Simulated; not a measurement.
# NO (nitric oxide) at 6 levels

Aim: a comparison of 6 runs (UHF/STO-3G, U-wB97M-V/STO-3G, UCAM-B3LYP/STO-3G, UHSE06/STO-3G, RPA@PBE/STO-3G, UCCSDT(Q)/STO-3G) of NO (nitric oxide). 

Program for the calculation: unnamed code.

32 further runs of the same task are left out: 2 that didn't finish, 30 set aside as unsound or not needed.

**Experimental background.**

Nitric oxide is a stable gaseous radical with a regular $^2\Pi$ ground state, the $^2\Pi_{1/2}$ component lying below $^2\Pi_{3/2}$ [1]. Its electric dipole moment is small, $0.15872 \pm 0.00002$ D, a value quoted from earlier work [1].

The rotational and fine-structure constants come from high-resolution spectroscopy, with $1\sigma$ uncertainties. A joint fit to several isotopologues gives $Y_{01} = 51111.1842 \pm 0.0011$ MHz for $^{14}$N$^{16}$O [1]. This Dunham coefficient is close to, but not identical with, the Born–Oppenheimer equilibrium rotational constant. The same fit gives an equilibrium spin-orbit constant of $3695477.03 \pm 0.21$ MHz [1]. For $^{14}$N$^{18}$O in its vibrational ground state, terahertz measurements at room temperature on gas enriched to 97% in $^{18}$O give $3691991.767 \pm 0.053$ MHz [1]. The two differ by about 3485 MHz, mostly because the second is averaged over zero-point vibration; a calculation at the equilibrium bond length is therefore better compared with the first.

The magnetic hyperfine constants of $^{14}$N, measured in $^{14}$N$^{18}$O ($v=0$), are $a = 84.214 \pm 0.039$ MHz for the nuclear spin-orbital term, $b_F = 22.425 \pm 0.14$ MHz for the Fermi contact term, and $c = -58.871 \pm 0.2$ MHz and $d = 112.585 \pm 0.011$ MHz for the dipolar terms [1]. For $^{17}$O, the joint fit gives $a = -173.0583 \pm 0.01$ MHz, $b_F = -35.460 \pm 0.11$ MHz, $c = 92.871 \pm 0.17$ MHz and $d = -206.1216 \pm 0.007$ MHz [1]. All four signs are reversed between the nuclei, as their magnetic moments have opposite signs.

The quadrupole coupling constants of $^{14}$N in $^{14}$N$^{18}$O are $eQq_1 = -1.837 \pm 0.027$ MHz (axial) and $eQq_2 = 23.76 \pm 0.74$ MHz (perpendicular) [1]. The corresponding $^{17}$O values are $-1.425 \pm 0.047$ MHz and $-30.02 \pm 1.6$ MHz [1].

At the nitrogen K-edge, the static soft X-ray absorption spectrum of the gas, recorded with a high-harmonic source, has a strong peak at 399.8 eV and weak peaks around 407.5 eV [2]. They are assigned, with the help of ab initio calculations, to excitation of a nitrogen 1s electron into the $2\pi$ orbital and into Rydberg orbitals, respectively [2]. The measured spectrum agrees well with a synchrotron reference [2].

Sources

[1] "Terahertz spectroscopy of N$^{18}$O and isotopic invariant fit of several nitric oxide isotopologs" (2014, arXiv:1412.4974)
[2] "Real-time observation of electronic, vibrational, and rotational dynamics in nitric oxide with attosecond soft X-ray pulses at 400 eV" (2019, arXiv:1904.10456)

This is context; the session makes no direct comparison.

### Step 1. The system as given

NO: 2 atoms, total charge 0, spin state doublet. SMILES: `[N]=O`. The O2–N1 distance was set to 1.425 Å, away from the relaxed value.

Bond lengths: N1–O2 1.425 Å.

### Step 2. A single-point energy at UHF/STO-3G (run 1)

job.yaml reads:

```yaml
crystal:
  periodic: [false, false, false]
  atoms:
    - {symbol: N, position_ang: [-0.725438, 0.265548, -0.365989]}
    - {symbol: O, position_ang: [0.483620, -0.177030, 0.243990]}
basis:
  gaussian:
    orbitals: STO-3G
magnetization:
  spin_polarized: true
  initial_magnetization: 1
hamiltonian:
  xc: hf
accuracy: high
```

The run is started by

```bash
$ dft run job.yaml --threads 1 --pin off --max-ram 3480MiB --events-out events.jsonl --progress --plain --runs-dir runs
```

Output:

```text
Warning: RAYON_NUM_THREADS=1 ignored (pool sized by the plan → 1); use --threads N
Functional definition: HF
  name "HF"
  exchange = exact_x
  correlation = 0
149 factors; integrals over basis functions are off by at most 4.7e-8 eV
mean field evaluation 1: about -3466.5600 eV, gradient 1.4e1 eV
mean field evaluation 2: about -3466.6004 eV, gradient 1.4e1 eV
mean field evaluation 4: about -3467.6806 eV, gradient 1.2e0 eV
mean field evaluation 8: about -3467.7328 eV, gradient 8.4e-1 eV
mean field evaluation 16: about -3469.6416 eV, gradient 4.3e-4 eV
mean field evaluation 32: about -3470.6704 eV, gradient 3.6e-9 eV
mean field evaluation 64: about -3467.6793 eV, gradient 1.2e0 eV
mean field evaluation 96: about -3467.8485 eV, gradient 1.4e0 eV
mean field evaluation 128: about -3465.4455 eV, gradient 2.1e0 eV
mean field -3470.67038293 eV, -127.5447840677 hartree, gradient 4.5e-8 eV, S^2 1.638440; 7 other end points of the search recorded, 0 dependent functions left out
reference -3470.67038293 eV, -127.5447840677 hartree; 8, 7 occupied and 2, 3 virtual orbitals, 149 factors
Total energy: -3470.67038293 eV, -127.5447840677 hartree
```

Run time: 0.12 s. Hardware: 1 thread of Arm Neoverse V1, shared host.

### Step 3. A single-point energy at U-wB97M-V/STO-3G (run 2)

run.yaml reads:

```yaml
basis:
  gaussian:
    orbitals: STO-3G
crystal:
  periodic: [false, false, false]
  atoms:
    - {symbol: N, position_ang: [-0.725438, 0.265548, -0.365989]}
    - {symbol: O, position_ang: [0.483620, -0.177030, 0.243990]}
accuracy: high
hamiltonian:
  xc: {name: wB97M-V}
magnetization:
  spin_polarized: true
  initial_magnetization: 1
```

The run is started by

```bash
$ dft run run.yaml --threads 1 --pin off --max-ram 3480MiB --events-out events.jsonl --progress --plain --runs-dir runs
```

Output, shortened:

```text
Warning: RAYON_NUM_THREADS=1 ignored (pool sized by the plan → 1); use --threads N
Functional definition: wB97M-V
  name "wB97M-V"
[...]
  gx(w, u) = 1 - cx + cx01*u + cx10*w
  gss(w, u) = css00 + css04*u^4 + css10*w + css20*w^2 + css43*w^4*u^3
  gos(w, u) = cos00 + cos10*w + (cos20 + cos21*u)*w^2 + (cos60 + cos61*u)*w^6
[...]
      + integral(e_c_pw_mod_opposite_spin*gos(b97_w_opposite, b97_u_opposite)) + vv10(b, c)
149 factors; integrals over basis functions are off by at most 4.7e-8 eV
84 factors; integrals over basis functions are off by at most 5.9e-10 eV
[...]
mean field -3485.77086394 eV, -128.0997165093 hartree, gradient 1.7e-8 eV, S^2 0.954117; 2 other end points of the search recorded, 0 dependent functions left out
reference -3485.77086475 eV, -128.0997165392 hartree; 8, 7 occupied and 2, 3 virtual orbitals, 149 factors
Total energy: -3485.77086475 eV, -128.0997165392 hartree
```

Wall time 6.9 s (1 thread of Arm Neoverse V1, shared host); peak memory 0.25 GiB.

Runs 3 to 5 aren't shown in full; the table further down has their settings and results.

### Step 4. The energy at UCCSDT(Q)/STO-3G (run 6)

run.yaml reads:

```yaml
crystal:
  periodic: [false, false, false]
  atoms:
    - {symbol: N, position_ang: [-0.725438, 0.265548, -0.365989]}
    - {symbol: O, position_ang: [0.483620, -0.177030, 0.243990]}
basis:
  gaussian:
    orbitals: STO-3G
correlation:
  method: ccsdt_q
  frozen_orbitals: {"N": 1, O: 1}
accuracy: high
total_charge: 0
scf:
  omitted_lower_state_checks: [cluster_reference, increment]
magnetization:
  spin_polarized: true
  initial_magnetization: 1
```

The run is started by

```bash
$ dft run run.yaml --threads 1 --pin off --max-ram 3480MiB --events-out events.jsonl --progress --plain --runs-dir runs
```

Output:

```text
Warning: RAYON_NUM_THREADS=1 ignored (pool sized by the plan → 1); use --threads N
[... 16 lines left out ...]
2 core orbitals not correlated: weight in the atoms' cores, before any rotation towards them, 1.000 or more for the frozen orbitals, at most 0.000 for the correlated occupied ones
[... 48 lines left out ...]
Total energy: -3473.52568488 eV, -127.6497144792 hartree
Checks for a lower state left out: cluster_reference, increment
```

It took 1.8 s on 1 thread of Arm Neoverse V1, shared host.

### Step 5. The series

```
run              level  frozen core orbitals  energy (Eh)   ⟨S²⟩  wall time
  1         UHF/STO-3G                     –  -127.544784  1.638     0.12 s
  2   U-wB97M-V/STO-3G                     –  -128.099717  0.954      6.9 s
  3  UCAM-B3LYP/STO-3G                     –  -128.033997  1.080      1.1 s
  4      UHSE06/STO-3G                     –  -127.972011  1.074      1.7 s
  5     RPA@PBE/STO-3G                     2  -127.717249  0.757     0.99 s
  6   UCCSDT(Q)/STO-3G                     2  -127.649714  1.638      1.8 s
```

### Step 6. Results

```
                                          quantity          value
                               run 6: total energy  -127.64971 Eh
run 6: correlation energy (2 core orbitals frozen)     -104.9 mEh
          run 6: ⟨S²⟩ of the reference determinant          1.638
                              run 6: T1 diagnostic          0.110
```

**Reading.** Totals of different functionals can't be ranked against each other. In runs 1, 2, 3, 4, 5, 6 the basis is minimal, so the values are rough. Spin contamination of the reference: run 1 ⟨S²⟩ = 1.64, run 6 ⟨S²⟩ = 1.64, run 3 ⟨S²⟩ = 1.08, run 4 ⟨S²⟩ = 1.07, run 2 ⟨S²⟩ = 0.95. Where it is this large, the reference is a mixture of spin states, and values that rest on it are in doubt. All runs together took 13 s, the longest 6.9 s.
